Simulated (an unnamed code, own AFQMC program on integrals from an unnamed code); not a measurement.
**PH2 (doublet): quantum Monte Carlo beside coupled cluster as a free ligand, def2-TZVP**

Aim: compute PH2 (doublet) with auxiliary-field quantum Monte Carlo on the same integrals as coupled cluster, and set the energies side by side.

Computed with the unnamed code, Gaussian basis, and an in-house AFQMC program on its integrals; all values are calculated. Level: def2-TZVP, frozen cores.

Plan: PBE (unrestricted); r2SCAN (unrestricted); PBE0 (unrestricted); B3LYP (unrestricted); wB97M-V (unrestricted); B2PLYP (unrestricted); CCSD(T) on UHF; CCSDT(Q) on UHF; Phaseless AFQMC, CISD trial on UHF; Phaseless AFQMC, single-determinant trial on UHF; Free-projection AFQMC, CISD trial on UHF.

**1. What is computed**

The geometry is a PBE0/def2-SVP stationary point (not a proven minimum).

3 atoms, charge 0, spin multiplicity 2.

Atoms are counted from 1 here; the program's logs count them from 0.

Bond lengths: P1–H2 1.433 Å, P1–H3 1.433 Å. Angles: H2–P1–H3 91.5°.

As a file:

```xyz
3
charge 0, multiplicity 2
P     1.0546   -0.0346    1.0159
H     0.6494    1.2844    1.4026
H     1.9517    0.4901    0.0294
```

**2. PBE (unrestricted)**

in.yaml

```yaml
crystal:
  periodic: [false, false, false]
  atoms:
    - {symbol: P, position_ang: [1.054598, -0.034572, 1.015874]}
    - {symbol: H, position_ang: [0.649438, 1.284367, 1.402633]}
    - {symbol: H, position_ang: [1.951714, 0.490116, 0.029353]}
basis:
  gaussian: {orbitals: def2-TZVP}
magnetization: {spin_polarized: true, initial_magnetization: 1}
hamiltonian: {xc: {name: PBE}}
output: {orbitals: {seedname: orbitals}}
```

On the command line:

```bash
> dft run in.yaml --threads 1 --pin off --events-out ev --progress --plain --max-ram 8192MiB --backend cpu
```

The log of the run:

```text
Functional definition: PBE
  name "PBE"
  cite "Perdew, Burke & Ernzerhof, Phys. Rev. Lett. 77, 3865 (1996) doi:10.1103/PhysRevLett.77.3865"
  parent pbe
  parameter kappa = 0.804
  parameter beta = 0.06672455060314922
  exchange = pbe_x(kappa = kappa, mu = beta*pi^2/3)
  correlation = pbe_c(beta = beta)
358 factors; their error is unknown
mean field evaluation 1: about -9315.1325 eV, gradient 9.1e0 eV
mean field evaluation 2: about -9315.4662 eV, gradient 7.0e0 eV
mean field evaluation 4: about -9315.7730 eV, gradient 1.4e-1 eV
mean field evaluation 8: about -9315.7705 eV, gradient 3.8e-2 eV
mean field -9315.77051676 eV, -342.3482520347 hartree, gradient 1.6e-5 eV, S^2 0.755285; 0 other end points of the search recorded, 0 dependent functions left out
reference -9315.77054409 eV, -342.3482530394 hartree; 9, 8 occupied and 40, 41 virtual orbitals, 358 factors
Total energy: -9315.77054409 eV, -342.3482530394 hartree
```

Run time: 0.61 s. Hardware: 1 thread, shared host.

From the report: ⟨S²⟩ of the determinant 0.755 (pure doublet: 0.75).

**3. r2SCAN (unrestricted)**

in.yaml, as its differences from that of step 2:

```diff
@@ -9,3 +9,2 @@
 magnetization: {spin_polarized: true, initial_magnetization: 1}
-hamiltonian: {xc: {name: PBE}}
-output: {orbitals: {seedname: orbitals}}
+hamiltonian: {xc: {name: r2SCAN}}
```

Launched as before.

The log of the run:

```text
Functional definition: r2SCAN
  name "r2SCAN"
  cite "Furness, Kaplan, Ning, Perdew & Sun, J. Phys. Chem. Lett. 11, 8208 (2020) doi:10.1021/acs.jpclett.0c02405"
  cite "Furness, Kaplan, Ning, Perdew & Sun, J. Phys. Chem. Lett. 11, 9248 (2020) doi:10.1021/acs.jpclett.0c03077"
  parent r2scan
  parameter k0 = 0.174
  parameter k1 = 0.065
  parameter a1 = 4.9479
  exchange = r2scan_x(k0 = k0, k1 = k1, a1 = a1)
  correlation = r2scan_c
358 factors; their error is unknown
mean field evaluation 1: about -9319.0308 eV, gradient 8.0e0 eV
mean field evaluation 2: about -9319.3508 eV, gradient 5.1e0 eV
mean field evaluation 4: about -9319.4972 eV, gradient 1.8e-1 eV
mean field evaluation 8: about -9319.4955 eV, gradient 3.9e-2 eV
mean field -9319.49550606 eV, -342.4851428667 hartree, gradient 3.2e-5 eV, S^2 0.759841; 0 other end points of the search recorded, 0 dependent functions left out
reference -9319.49551492 eV, -342.4851431923 hartree; 9, 8 occupied and 40, 41 virtual orbitals, 358 factors
Total energy: -9319.49551492 eV, -342.4851431923 hartree
```

Wall time 1.2 s (1 thread, shared host).

From the report: ⟨S²⟩ of the determinant 0.760 (pure doublet: 0.75).

**4. PBE0 (unrestricted)**

in.yaml, as its differences from that of step 3:

```diff
@@ -9,2 +9,3 @@
 magnetization: {spin_polarized: true, initial_magnetization: 1}
-hamiltonian: {xc: {name: r2SCAN}}
+hamiltonian: {xc: {name: PBE0}}
+output: {orbitals: {seedname: orbitals}}
```

Same command.

The log of the run:

```text
Functional definition: PBE0
  name "PBE0"
  cite "Adamo & Barone, J. Chem. Phys. 110, 6158 (1999) doi:10.1063/1.478522"
  cite "Perdew, Burke & Ernzerhof, Phys. Rev. Lett. 77, 3865 (1996) doi:10.1103/PhysRevLett.77.3865"
  parent pbe
  parameter a = 0.25
  parameter kappa = 0.804
  parameter beta = 0.06672455060314922
  exchange = (1 - a)*pbe_x(kappa = kappa, mu = beta*pi^2/3) + a*exact_x
  correlation = pbe_c(beta = beta)
370 factors; their error is unknown
mean field evaluation 1: about -9316.3681 eV, gradient 6.1e0 eV
mean field evaluation 2: about -9316.5846 eV, gradient 3.3e0 eV
mean field evaluation 4: about -9316.6394 eV, gradient 1.3e-1 eV
mean field evaluation 8: about -9316.6490 eV, gradient 1.2e-2 eV
mean field -9316.64899573 eV, -342.3805355415 hartree, gradient 4.9e-5 eV, S^2 0.757166; 0 other end points of the search recorded, 0 dependent functions left out
reference -9316.64901628 eV, -342.3805362969 hartree; 9, 8 occupied and 40, 41 virtual orbitals, 370 factors
Total energy: -9316.64901628 eV, -342.3805362969 hartree
```

It took 0.6 s on 1 thread, shared host.

From the report: ⟨S²⟩ of the determinant 0.757 (pure doublet: 0.75).

**5. B3LYP (unrestricted)**

in.yaml, as its differences from that of step 4:

```diff
@@ -9,3 +9,2 @@
 magnetization: {spin_polarized: true, initial_magnetization: 1}
-hamiltonian: {xc: {name: PBE0}}
-output: {orbitals: {seedname: orbitals}}
+hamiltonian: {xc: {name: B3LYP}}
```

Same command.

The log of the run:

```text
Functional definition: B3LYP
  name "B3LYP"
  cite "Stephens, Devlin, Chabalowski & Frisch, J. Phys. Chem. 98, 11623 (1994) doi:10.1021/j100096a001"
  cite "Becke, Phys. Rev. A 38, 3098 (1988) doi:10.1103/PhysRevA.38.3098"
  cite "Lee, Yang & Parr, Phys. Rev. B 37, 785 (1988) doi:10.1103/PhysRevB.37.785"
  cite "Vosko, Wilk & Nusair, Can. J. Phys. 58, 1200 (1980) doi:10.1139/p80-159"
  parameter a0 = 0.2
  parameter ax = 0.72
  parameter ac = 0.81
  exchange = (1 - a0 - ax)*slater_x + ax*b88_x + a0*exact_x
  correlation = (1 - ac)*vwn_rpa_c + ac*lyp_c
370 factors; their error is unknown
mean field evaluation 1: about -9320.5390 eV, gradient 7.1e0 eV
mean field evaluation 2: about -9320.7977 eV, gradient 4.4e0 eV
mean field evaluation 4: about -9320.8995 eV, gradient 1.5e-1 eV
mean field evaluation 8: about -9320.9064 eV, gradient 1.1e-2 eV
mean field -9320.90640051 eV, -342.5369922815 hartree, gradient 2.1e-5 eV, S^2 0.755118; 0 other end points of the search recorded, 0 dependent functions left out
reference -9320.90657776 eV, -342.5369987952 hartree; 9, 8 occupied and 40, 41 virtual orbitals, 370 factors
Total energy: -9320.90657776 eV, -342.5369987952 hartree
```

Wall time 0.67 s (1 thread, shared host).

From the report: ⟨S²⟩ of the determinant 0.755 (pure doublet: 0.75).

**6. wB97M-V (unrestricted)**

in.yaml, as its differences from that of step 5:

```diff
@@ -9,2 +9,3 @@
 magnetization: {spin_polarized: true, initial_magnetization: 1}
-hamiltonian: {xc: {name: B3LYP}}
+hamiltonian: {xc: {name: wB97M-V}}
+output: {orbitals: {seedname: orbitals}}
```

Launched as before.

The log of the run, cut to the lines that bear on the results:

```text
Functional definition: wB97M-V
  name "wB97M-V"
  cite "Mardirossian & Head-Gordon, J. Chem. Phys. 144, 214110 (2016) doi:10.1063/1.4952647"
  cite "Becke, J. Chem. Phys. 107, 8554 (1997) doi:10.1063/1.475007"
  cite "Vydrov & Van Voorhis, J. Chem. Phys. 133, 244103 (2010) doi:10.1063/1.3521275"
  # Of w^i u^j: cxij and so on, Table III.
[...]
  gx(w, u) = 1 - cx + cx01*u + cx10*w
  gss(w, u) = css00 + css04*u^4 + css10*w + css20*w^2 + css43*w^4*u^3
  gos(w, u) = cos00 + cos10*w + (cos20 + cos21*u)*w^2 + (cos60 + cos61*u)*w^6
[...]
      + integral(e_c_pw_mod_opposite_spin*gos(b97_w_opposite, b97_u_opposite)) + vv10(b, c)
358 factors; their error is unknown
87 factors; integrals over basis functions are off by at most 1.9e-5 eV
[...]
mean field -9319.35082594 eV, -342.4798259706 hartree, gradient 2.9e-5 eV, S^2 0.752849; 0 other end points of the search recorded, 0 dependent functions left out
reference -9319.35085619 eV, -342.4798270821 hartree; 9, 8 occupied and 40, 41 virtual orbitals, 358 factors
Total energy: -9319.35085619 eV, -342.4798270821 hartree
```

It took 1.8 s on 1 thread, shared host.

From the report: ⟨S²⟩ of the determinant 0.753 (pure doublet: 0.75).

**7. B2PLYP (unrestricted)**

in.yaml, as its differences from that of step 6:

```diff
@@ -9,3 +9,3 @@
 magnetization: {spin_polarized: true, initial_magnetization: 1}
-hamiltonian: {xc: {name: wB97M-V}}
-output: {orbitals: {seedname: orbitals}}
+hamiltonian: {xc: {name: B2PLYP}}
+correlation: {electrons: outside_noble_gas}
```

Same command.

The log of the run, cut to the lines that bear on the results:

```text
Functional definition: B2PLYP
  name "B2PLYP"
  cite "Grimme, J. Chem. Phys. 124, 034108 (2006) doi:10.1063/1.2148954"
  cite "Becke, Phys. Rev. A 38, 3098 (1988) doi:10.1103/PhysRevA.38.3098"
  cite "Lee, Yang & Parr, Phys. Rev. B 37, 785 (1988) doi:10.1103/PhysRevB.37.785"
[...]
312 factors; integrals over basis functions are off by at most 7.8e-4 eV
[...]
mean field -9315.53616614 eV, -342.3396398085 hartree, gradient 2.4e-6 eV, S^2 0.759161; 0 other end points of the search recorded, 0 dependent functions left out
5 core orbitals not correlated: weight in the atoms' cores, before any rotation towards them, 1.000 or more for the frozen orbitals, at most 0.000 for the correlated occupied ones
reference -9315.53627869 eV, -342.3396439445 hartree; 4, 3 occupied and 40, 41 virtual orbitals, 312 factors
second order -4.41149215 eV of doubles, -0.00000000 eV of singles
Total energy: -9316.72738157 eV, -342.3834161681 hartree
```

It took 0.97 s on 1 thread, shared host.

From the report: ⟨S²⟩ of the determinant 0.759 (pure doublet: 0.75).

**8. CCSD(T) on UHF**

in.yaml, as its differences from that of step 7:

```diff
@@ -9,3 +9,2 @@
 magnetization: {spin_polarized: true, initial_magnetization: 1}
-hamiltonian: {xc: {name: B2PLYP}}
-correlation: {electrons: outside_noble_gas}
+correlation: {method: ccsd_t, electrons: outside_noble_gas, hamiltonian_folder: ham}
```

On the command line:

```bash
> dft run in.yaml --threads 1 --pin off --events-out ev --progress --plain --max-ram 24576MiB --backend cuda --devices 0, --max-vram 18GiB
```

The log of the run, cut to the lines that bear on the results:

```text
Functional definition: HF
  name "HF"
  cite "Fock, Z. Phys. 61, 126 (1930) doi:10.1007/BF01340294"
  parent pbe
[...]
312 factors; integrals over basis functions are off by at most 7.8e-4 eV
[...]
mean field -9303.07265927 eV, -341.8816143790 hartree, gradient 1.4e-6 eV, S^2 0.769590; 1 other end points of the search recorded, 0 dependent functions left out
determinant -9303.07265927 eV, -341.8816143790 hartree, with singles and doubles -9307.39665616 eV, -342.0405183338 hartree
determinant -9300.10575902 eV, -341.7725828059 hartree, with singles and doubles -9304.56542787 eV, -341.9364726133 hartree
5 core orbitals not correlated: weight in the atoms' cores, before any rotation towards them, 1.000 or more for the frozen orbitals, at most 0.000 for the correlated occupied ones
reference -9303.07265927 eV, -341.8816143790 hartree; 4, 3 occupied and 40, 41 virtual orbitals, 312 factors
second order -3.51760120 eV of doubles, -0.00000000 eV of singles
cycle   1  -4.27631116 eV  change   -2.4e-1 eV  update   1.6e-2
[...]
cycle   8  -4.28566268 eV  change    1.8e-6 eV  update   3.7e-6
perturbative correction -0.14128616 eV, -0.0051921705 hartree
Total energy: -9307.49960810 eV, -342.0443017479 hartree
```

Wall time 17 s (1 × H100 (card shared with other runs) with 1 thread, shared host).

From the report: ⟨S²⟩ of the determinant 0.770 (pure doublet: 0.75); correlation -4.4269 eV; T1 0.015; largest double amplitude 0.06.

This run also writes the integrals to the folder ham.

(Continued in part 2 of 2.)

Hardware for the timed runs behind this: one thread (processor not recorded), plus one NVIDIA H100 GPU for one of the runs. Some GPUs were shared with other jobs. The unnamed code was a development build.
